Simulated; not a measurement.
With the unnamed program at the PBE level (PAW), La₂O₃ in the La2O3 or Ni2Al3 type structure (P-3m1) relaxes to a = 3.940 Å, c = 6.188 Å. O on 2d has 4 nearest neighbours from 2.37 Å (tetrahedral); O on 1a has 6 nearest neighbours from 2.74 Å (octahedral). Against the elements it lies at -3.38 eV/atom, with no fitted shifts.

It is gapped at this level: 3.83 eV (indirect). The valence maximum lies on the H–A line, 26 % of the way from H and the conduction minimum at M (3 equivalent valleys).

Measured, for comparison: gap (eV) 5.50 [optical gap; temperature not stated; phase assumed; as given in arXiv:1208.0503] against 3.83 (no spin–orbit coupling); a (Å) 3.934 [room temperature; 300 K; as given in Juan A. Santana, Jaron T. Krogel, Paul R. C. Kent et al., The Journal of Chemical Physics (2016), arXiv:1608.06321] against 3.940; c (Å) 6.130 [temperature not stated; as given in arXiv:1107.4261] against 6.188. The calculation is for a static lattice.

Symmetry was held in the PBE relaxation. The references are the lowest solids computed at this level, not always the standard phases (solids in place of the gases). Scalar-relativistic: spin–orbit coupling is off unless named, which matters more the heavier the elements.

Potentials: the later of the program's two PAW sets.
